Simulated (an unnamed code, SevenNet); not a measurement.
## bcc Fe, elastic constant C12

Reference value: 138 GPa (measured, 4 K, not corrected to a static lattice, sources range from 134 to 138; as tabulated in Sha and Cohen (2006), arXiv:cond-mat/0612308).

Q: Which of these levels comes closest to the reference?
A) SevenNet-l3i5 (SevenNet)
B) PBEsol (unnamed code)
C) PBE (unnamed code)
D) LDA (unnamed code)

A: C, PBE (unnamed code)

| level (code) | value (GPa) | cell (Å³/atom) | difference (%) |
|---|---|---|---|
| SevenNet-l3i5 (SevenNet) | 85.9 | 11.48 | -38 |
| LDA (unnamed code) | 197 | 10.40 | +43 |
| PBE (unnamed code) | 147 | 11.34 | +6.5 |
| PBEsol (unnamed code) | 177 | 10.83 | +28 |

Closest of these to the reference: PBE (+6.5 %). LDA (+43 %) misses by most. No level tried lands within 5 %.

The reference has no zero-point or thermal correction, while the calculations are for a static lattice, so the differences are not the levels' errors alone. Spin-polarised runs: LDA (parallel moments), PBE (parallel moments), PBEsol (parallel moments). Each level is taken at its own relaxed cell. The unnamed code's density-functional and Hartree–Fock values are scalar-relativistic unless marked +SOC, with PAW data made under PBE.

Machine-learned potentials (SevenNet-l3i5) are trained on DFT data, which may include these solids.

Differences are worked out from the printed values.
